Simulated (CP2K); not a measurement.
**C3H4 (propyne) at PBE/def2-SVPD**

Aim: the vertical singlet–triplet gap of C3H4 (propyne) at PBE/def2-SVPD, from 2 runs. 

The calculation is run with CP2K 2026.2.

2 further runs of the same task are left out: 2 that didn't finish.

**The experiment to reproduce.**

NIST CCCBDB quotes, for the gas: dipole moment 0.78 D.

The results are compared with them further down.

**1. The structure to begin with**

C3H4 has 7 atoms, charge 0, and is taken as a singlet. As SMILES, `C#CC`. The coordinates come from a PBE0-D4/def2-TZVP relaxation.

Bond lengths: C1–C2 1.200 Å, C2–C3 1.449 Å, C1–H4 1.064 Å, C3–H5 1.093 Å, C3–H6 1.093 Å, C3–H7 1.093 Å. Angles: C1–C2–C3 180.0°, C2–C1–H4 180.0°, C2–C3–H5 110.9°, C2–C3–H6 110.9°, C2–C3–H7 110.9°, H5–C3–H6 108.0°, H5–C3–H7 108.0°, H6–C3–H7 108.0°.

**2. A single-point energy at PBE/def2-SVPD**

Contents of gas.inp:

```
&GLOBAL
    PROJECT_NAME gas
    RUN_TYPE ENERGY
    PRINT_LEVEL MEDIUM
&END GLOBAL

&FORCE_EVAL
    METHOD Quickstep
    &DFT
        BASIS_SET_FILE_NAME ./def2_svpd.basis
        POTENTIAL_FILE_NAME POTENTIAL
        # Quickstep
        &QS
            METHOD GAPW
            EPS_DEFAULT 1.0E-10
        &END QS
        &MGRID
            CUTOFF 280
            REL_CUTOFF 50
            NGRIDS 4
        &END MGRID
        # cluster boundary conditions
        &POISSON
            PERIODIC NONE
            POISSON_SOLVER MULTIPOLE
        &END POISSON
        # SCF settings
        &SCF
            SCF_GUESS ATOMIC
            EPS_SCF 1.0E-07
            MAX_SCF 150
            ADDED_MOS 5
            &DIAGONALIZATION
                ALGORITHM STANDARD
            &END DIAGONALIZATION
            &MIXING
                METHOD DIRECT_P_MIXING
                ALPHA 0.4
            &END MIXING
        &END SCF
        &XC
            &XC_FUNCTIONAL
                &GGA_X_PBE
                &END GGA_X_PBE
                &GGA_C_PBE
                &END GGA_C_PBE
            &END XC_FUNCTIONAL
        &END XC
        &PRINT
            &MOMENTS
                PERIODIC F
                REFERENCE COM
                MAX_MOMENT 1
            &END MOMENTS
            &MO ON
                ENERGIES T
                OCCUPATION_NUMBERS T
                NDIGITS 6
                &EACH
                    QS_SCF 0
                &END EACH
                ADD_LAST NUMERIC
            &END MO
            &LOWDIN ON
            &END LOWDIN
            &HIRSHFELD OFF
            &END HIRSHFELD
        &END PRINT
    &END DFT
    &SUBSYS
        # vacuum box
        &CELL
            ABC 12.3 10.8 11.2
            PERIODIC NONE
        &END CELL
        &COORD
            C      5.162555     4.726225     4.773130
            C      6.113415     5.198805     5.331980
            C      7.261875     5.769585     6.007270
            H      4.319485     4.307325     4.277370
            H      7.770975     6.492675     5.365740
            H      6.959415     6.283615     6.922630
            H      7.980515     4.992335     6.277510
        &END COORD
        &KIND C
            BASIS_SET def2-SVPD
            POTENTIAL ALL
            LEBEDEV_GRID 194
            RADIAL_GRID 100
        &END KIND
        &KIND H
            BASIS_SET def2-SVPD
            POTENTIAL ALL
            LEBEDEV_GRID 194
            RADIAL_GRID 100
        &END KIND
    &END SUBSYS
&END FORCE_EVAL
```

Run with:

```console
$ OMP_NUM_THREADS=1 cp2k.psmp -i gas.inp > gas.out 2>&1
```

The program printed:

```text
CP2K| version string:                                       CP2K version 2026.2
[...]
 GLOBAL| Method name                                                        CP2K
[...]
 GLOBAL| Run type                                                         ENERGY
[...]
 DFT| Spin restricted Kohn-Sham (RKS) calculation                            RKS
 DFT| Multiplicity                                                             1
[...]
 DFT| Charge                                                                   0
[...]
 FUNCTIONAL| GGA_X_PBE:
[...]
 FUNCTIONAL| GGA_C_PBE:
[...]
 QS| Method:                                                                GAPW
[...]
 QS| Density cutoff [a.u.]:                                                140.0
[...]
 QS| Relative density cutoff [a.u.]:                                        25.0
[...]
                             - Atoms:                                          7
[...]
                             - Spherical basis functions:                     92
[...]
 Number of electrons:                                                         22
[...]
     1 P_Mix/Diag. 0.40E+00    1.3     3.13969489      -116.7726135559 -1.17E+02
[...]
    16 DIIS/Diag.  0.43E-07    1.3     0.00000004      -116.4087490221 -4.26E-14
  *** SCF run converged in    16 steps ***
[...]
  Overlap energy of the core charge distribution:               0.00007279283061
  Self energy of the core charge distribution:                -92.98013569263121
  Core Hamiltonian energy:                                    -19.97522944277097
  Hartree energy:                                              37.99313193743864
  Exchange-correlation energy:                                 -7.40273079567495
[...]
                     Mulliken Population Analysis
 #  Atom  Element  Kind  Atomic population                           Net charge
       1     C        1          7.019027                             -1.019027
       2     C        1          5.127096                              0.872904
       3     C        1          5.543937                              0.456063
       4     H        2          1.138231                             -0.138231
       5     H        2          1.057204                             -0.057204
       6     H        2          1.057231                             -0.057231
       7     H        2          1.057274                             -0.057274
 # Total charge                             22.000000                 -0.000000
[...]
  Dipole moment [Debye]
    X=  0.6660264E+00 Y=  0.3321484E+00 Z=  0.3927780E+00  Total=      0.8415393
 ENERGY| Total FORCE_EVAL ( QS ) energy [hartree]           -116.408749022083498
[...]
```

It took 22 s on 1 thread of Arm Neoverse V1, shared host; peak memory 0.8 GiB.

**3. The triplet, same level**

Contents of mol.inp:

```
&GLOBAL
   PROJECT mol
   RUN_TYPE ENERGY
   PRINT_LEVEL MEDIUM
&END GLOBAL

&FORCE_EVAL
   METHOD Quickstep
   &DFT
      BASIS_SET_FILE_NAME ./def2_svpd.basis
      POTENTIAL_FILE_NAME POTENTIAL
      CHARGE 0
      MULTIPLICITY 3
      SPIN_POLARIZED T
      ! Quickstep
      &QS
         METHOD GAPW
         EPS_DEFAULT 1.0E-10
      &END QS
      ! plane-wave cutoff in Ry
      &MGRID
         CUTOFF 280
         REL_CUTOFF 50
         NGRIDS 4
      &END MGRID
      ! cluster boundary conditions
      &POISSON
         PERIODIC NONE
         POISSON_SOLVER MULTIPOLE
      &END POISSON
      &SCF
         SCF_GUESS ATOMIC
         EPS_SCF 1.0E-06
         MAX_SCF 50
         &OT ON
            MINIMIZER CG
            PRECONDITIONER FULL_SINGLE_INVERSE
         &END OT
         &OUTER_SCF
            EPS_SCF 1.0E-06
            MAX_SCF 5
         &END OUTER_SCF
      &END SCF
      &XC
         &XC_FUNCTIONAL
            &GGA_X_PBE
            &END GGA_X_PBE
            &GGA_C_PBE
            &END GGA_C_PBE
         &END XC_FUNCTIONAL
      &END XC
      ! extra output
      &PRINT
         &MOMENTS
            PERIODIC F
            REFERENCE COM
            MAX_MOMENT 1
         &END MOMENTS
         &MO_CUBES
            NLUMO 1
            NHOMO -1
            WRITE_CUBE F
         &END MO_CUBES
         &LOWDIN ON
         &END LOWDIN
         &HIRSHFELD OFF
         &END HIRSHFELD
      &END PRINT
   &END DFT
   ! structure
   &SUBSYS
      ! vacuum box
      &CELL
         ABC [angstrom] 12.3 10.8 11.2
         PERIODIC NONE
      &END CELL
      &COORD
         C      5.162555     4.726225     4.773130
         C      6.113415     5.198805     5.331980
         C      7.261875     5.769585     6.007270
         H      4.319485     4.307325     4.277370
         H      7.770975     6.492675     5.365740
         H      6.959415     6.283615     6.922630
         H      7.980515     4.992335     6.277510
      &END COORD
      &KIND C
         BASIS_SET def2-SVPD
         POTENTIAL ALL
         LEBEDEV_GRID 194
         RADIAL_GRID 100
      &END KIND
      &KIND H
         BASIS_SET def2-SVPD
         POTENTIAL ALL
         LEBEDEV_GRID 194
         RADIAL_GRID 100
      &END KIND
   &END SUBSYS
&END FORCE_EVAL
```

Run with:

```console
$ OMP_NUM_THREADS=1 cp2k.psmp mol.inp > mol.out
```

The program printed:

```text
CP2K| version string:                                       CP2K version 2026.2
[...]
 GLOBAL| Method name                                                        CP2K
[...]
 GLOBAL| Run type                                                         ENERGY
[...]
 DFT| Spin unrestricted (spin-polarized) Kohn-Sham calculation               UKS
 DFT| Multiplicity                                                             3
[...]
 DFT| Charge                                                                   0
[...]
 FUNCTIONAL| GGA_X_PBE:
[...]
 FUNCTIONAL| GGA_C_PBE:
[...]
 QS| Method:                                                                GAPW
[...]
 QS| Density cutoff [a.u.]:                                                140.0
[...]
 QS| Relative density cutoff [a.u.]:                                        25.0
[...]
                             - Atoms:                                          7
[...]
                             - Spherical basis functions:                     92
[...]
 Number of electrons:                                                         12
[...]
     1 OT CG       0.80E-01    2.3     0.23511127      -108.6626685076 -1.09E+02
[...]
    31 OT CG       0.19E-01    2.4     0.00000099      -116.1972465264 -2.41E-11
  *** SCF run converged in    31 steps ***
[...]
  Overlap energy of the core charge distribution:               0.00007279283061
  Self energy of the core charge distribution:                -92.98013569263121
  Core Hamiltonian energy:                                    -19.70544149226831
  Hartree energy:                                              37.93671218698005
  Exchange-correlation energy:                                 -7.43182855628721
[...]
                     Mulliken Population Analysis
 #  Atom  Element  Kind  Atomic population (alpha,beta) Net charge  Spin moment
       1     C        1         4.012019     3.012392    -1.024411     0.999628
       2     C        1         3.035518     2.092315     0.872167     0.943202
       3     C        1         2.643733     2.765293     0.590973    -0.121560
       4     H        2         0.591833     0.599855    -0.191688    -0.008022
       5     H        2         0.545003     0.528307    -0.073310     0.016696
       6     H        2         0.618759     0.479034    -0.097793     0.139725
       7     H        2         0.553135     0.522804    -0.075938     0.030331
 # Total charge and spin       12.000000    10.000000     0.000000     2.000000
[...]
  Dipole moment [Debye]
    X=  0.6974014E+00 Y=  0.2791394E+00 Z=  0.2788964E+00  Total=      0.8012932
[...]
 HOMO - LUMO gap [eV] :    1.160515
 ENERGY| Total FORCE_EVAL ( QS ) energy [hartree]           -116.197246526384262
[...]
```

Wall time 8.3 min (1 thread of Arm Neoverse V1, shared host); peak memory 1 GiB.

**4. Summary of results**

Level: PBE/def2-SVPD.

| quantity | value |
| --- | --- |
| singlet: total energy | -116.40875 Eh |
| singlet: dipole moment | 0.84 D |
| singlet: HOMO energy | -6.50 eV |
| singlet: LUMO energy | 0.18 eV |
| singlet: HOMO–LUMO gap | 6.68 eV |
| triplet: total energy | -116.19725 Eh |
| triplet: dipole moment | 0.80 D |
| triplet: HOMO energy (highest over α and β) | -1.07 eV |
| triplet: ⟨S²⟩ | 2.005 |
| vertical energy of the triplet above the singlet | 5.755 eV |

What this shows: At this shape the triplet lies 5.76 eV (555 kJ/mol) above the singlet. At PBE/def2-SVPD: Experiment gives 0.78 D for the dipole moment (NIST CCCBDB), so the computed value is 0.06 D (8 %) too high.
